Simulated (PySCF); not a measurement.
HLi, charge +1, doublet, at the geometry of the source list (a state made from the parent by changing its charge; the spin is typed, not shown lowest); DF-B3LYP/6-31G* (PySCF).

Input for PySCF:
```python
from pyscf import gto, scf, dft

mol = gto.Mole()
mol.atom = '''
    Li    0.00000000    0.00000000    0.82000000
    H     0.00000000    0.00000000   -0.82000000
'''
mol.basis = '6-31g*'
mol.charge = 1
mol.spin = 1
mol.verbose = 4
mol.build()

mf = dft.UKS(mol)
mf.xc = 'b3lyp'
mf = mf.density_fit(auxbasis='def2-universal-jkfit')
mf.kernel()
```

Question: Write the output that PySCF gives for this input, abridged.

Answer: 
```
PySCF version 2.14.0

[INPUT] verbose = 4
[INPUT] num. atoms = 2
[INPUT] num. electrons = 3
[INPUT] charge = 1
[INPUT] spin (= nelec alpha-beta = 2S) = 1
[INPUT] symmetry False subgroup None
[INPUT] Mole.unit = angstrom
[INPUT] Symbol           X                Y                Z      unit          X                Y                Z       unit  Magmom
[INPUT]  1 Li     0.000000000000   0.000000000000   0.820000000000 AA    0.000000000000   0.000000000000   1.549575422143 Bohr   0.0
[INPUT]  2 H      0.000000000000   0.000000000000  -0.820000000000 AA    0.000000000000   0.000000000000  -1.549575422143 Bohr   0.0

nuclear repulsion = 0.968007093146342
number of shells = 8
number of NR pGTOs = 31
number of NR cGTOs = 16
basis = 6-31g*
ecp = {}

******** <class 'pyscf.df.df_jk.DFUKS'> ********
method = DFUKS
initial guess = minao
damping factor = 0
level_shift factor = 0
DIIS = <class 'pyscf.scf.diis.CDIIS'>
diis_start_cycle = 1
diis_space = 8
diis_damp = 0
SCF conv_tol = 1e-09
SCF conv_tol_grad = None
SCF max_cycles = 50
direct_scf = False
number electrons alpha = 2  beta = 1
XC library pyscf.dft.libxc version 7.1.2
    S. Lehtola, C. Steigemann, M. J. T. Oliveira, and M. A. L. Marques,  SoftwareX 7, 1–5 (2018)
XC functionals = b3lyp
    P. J. Stephens, F. J. Devlin, C. F. Chabalowski, and M. J. Frisch,  J. Phys. Chem. 98, 11623 (1994)
radial grids:
    Treutler-Ahlrichs [JCP 102, 346 (1995); DOI:10.1063/1.469408] (M4) radial grids

becke partition: Becke, JCP 88, 2547 (1988); DOI:10.1063/1.454033
pruning grids: <function nwchem_prune>
grids dens level: 3
symmetrized grids: False
atomic radii adjust function: <function treutler_atomic_radii_adjust>
small_rho_cutoff = 0
Set gradient conv threshold to 3.16228e-05
tot grids = 23536
******** <class 'pyscf.df.df.DF'> ********
auxbasis = def2-universal-jkfit
init E= -7.93922695296447

cycle= 1 E= -7.76714813376436  delta_E= 0.172  |g|= 0.0842  |ddm|= 0.595
cycle= 2 E= -7.77847858655769  delta_E= -0.0113  |g|= 0.00423  |ddm|= 0.169
cycle= 3 E= -7.77850505298342  delta_E= -2.65e-05  |g|= 0.000359  |ddm|= 0.0134
cycle= 4 E= -7.77850529240279  delta_E= -2.39e-07  |g|= 9.43e-06  |ddm|= 0.00126
cycle= 5 E= -7.77850529258488  delta_E= -1.82e-10  |g|= 4.79e-07  |ddm|= 2.24e-05
Extra cycle  E= -7.77850529258537  delta_E= -4.92e-13  |g|= 5.51e-08  |ddm|= 1.75e-06
converged SCF energy = -7.77850529258537  <S^2> = 0.75000204  2S+1 = 2.000002
```
